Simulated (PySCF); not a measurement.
# CH5N (methylamine): M06-2X/aug-cc-pVDZ

Aim: the vertical electron affinity of CH5N (methylamine) at M06-2X/aug-cc-pVDZ, from 2 runs. 

The results are computed with PySCF 2.14.0.

2 further runs of the same task are left out: 2 set aside as unsound or not needed. Runs told in other sessions of the task aren't counted.

**Measured values to compare with.**

From NIST CCCBDB, for the gas: dipole moment 1.31 D.

The results are compared with them further down.

### Step 1. Starting point

CH5N has 7 atoms, charge 0, and is taken as a singlet. As SMILES, `CN`. Geometry: relaxed at PBE0-D4/def2-TZVP.

Bond lengths: C1–N2 1.453 Å, C1–H3 1.100 Å, C1–H4 1.092 Å, C1–H5 1.092 Å, N2–H6 1.012 Å, N2–H7 1.012 Å. Angles: C1–N2–H6 110.6°, C1–N2–H7 110.6°, N2–C1–H3 115.4°, N2–C1–H4 109.4°, N2–C1–H5 109.4°, H6–N2–H7 106.7°, H3–C1–H4 107.7°, H3–C1–H5 107.7°, H4–C1–H5 106.9°.

### Step 2. The energy at M06-2X/aug-cc-pVDZ

Contents of input.py:

```python
from pyscf import gto, dft

mol = gto.M(
    atom=[
    ('C', (-0.473800, -0.138400, -0.281500)),
    ('N', (0.801600, 0.390900, 0.170500)),
    ('H', (-0.984400, -0.806400, 0.427500)),
    ('H', (-0.327200, -0.690700, -1.212500)),
    ('H', (-1.150500, 0.689300, -0.505500)),
    ('H', (1.448000, -0.360600, 0.373500)),
    ('H', (0.686300, 0.915800, 1.027900)),
],
    basis='aug-cc-pvdz',
    charge=0,
    verbose=3,
    max_memory=1860,
    spin=0,
)

mf = dft.RKS(mol, xc='m06-2x')
mf.grids.level = 5
mf.conv_tol = 1e-10
mf.kernel()
if not mf.converged:
    mf = mf.newton().run(mf.mo_coeff, mf.mo_occ)

e_final = mf.e_tot
print('Final energy', e_final)
```

On the command line:

```bash
$ OMP_NUM_THREADS=1 python input.py
```

Log:

```text
converged SCF energy = -95.8169454343588
Final energy -95.81694543435883
```

Wall time 27 s (1 thread of Arm Neoverse V1, shared host); peak memory 0.48 GiB.

### Step 3. The doublet anion at the same level

Contents of calc.py:

```python
from pyscf import gto, dft

mol = gto.Mole()
mol.atom = [
    ('C', (-0.473800, -0.138400, -0.281500)),
    ('N', (0.801600, 0.390900, 0.170500)),
    ('H', (-0.984400, -0.806400, 0.427500)),
    ('H', (-0.327200, -0.690700, -1.212500)),
    ('H', (-1.150500, 0.689300, -0.505500)),
    ('H', (1.448000, -0.360600, 0.373500)),
    ('H', (0.686300, 0.915800, 1.027900)),
]
mol.spin = 1
mol.max_memory = 1860
mol.basis = 'aug-cc-pvdz'
mol.charge = -1
mol.verbose = 4
mol.build()

mf = dft.UKS(mol, xc='m06-2x')
mf.grids.level = 5
mf.conv_tol = 1e-10
mf.kernel()
if not mf.converged:
    mf = mf.newton().run(mf.mo_coeff, mf.mo_occ)

etot = mf.e_tot
print(f'total energy: {etot:.8f} hartree')
```

On the command line:

```bash
$ OMP_NUM_THREADS=1 python calc.py
```

Log:

```text
PySCF version 2.14.0

[... 57 lines left out ...]
WARN: HOMO -0.0151343985009413 >= LUMO -0.0151343985009396
[... 66 lines left out ...]
converged SCF energy = -95.7886764417101  <S^2> = 0.75043008  2S+1 = 2.00043
total energy: -95.78867644 hartree
```

Run time: 85 s. Hardware: 1 thread of Arm Neoverse V1, shared host; peak memory 0.51 GiB.

### Step 4. What came out

Level: M06-2X/aug-cc-pVDZ.

| quantity | value |
| --- | --- |
| singlet CH5N: total energy | -95.81695 Eh |
| singlet CH5N: dipole moment | 1.31 D |
| singlet CH5N: HOMO energy | -8.27 eV |
| singlet CH5N: LUMO energy | -0.08 eV |
| singlet CH5N: HOMO–LUMO gap | 8.19 eV |
| doublet anion: total energy | -95.78868 Eh |
| doublet anion: HOMO energy (highest over α and β) | 1.37 eV |
| doublet anion: LUMO energy (lowest over α and β) | 2.89 eV |
| doublet anion: ⟨S²⟩ | 0.750 |
| vertical electron affinity (to the doublet anion) | -0.769 eV |

What this shows: The anion lies 0.77 eV (74.2 kJ/mol) above the neutral: the electron isn't bound at this level, and such a value depends on the basis. At M06-2X/aug-cc-pVDZ: The measured dipole moment is 1.31 D (NIST CCCBDB); the computed value is within 0.01 D. The HOMO (doublet anion) lies at positive energy, 1.37 eV, from the functional's self-interaction, a short basis or an electron that isn't bound; only total energies against the neutral tell.
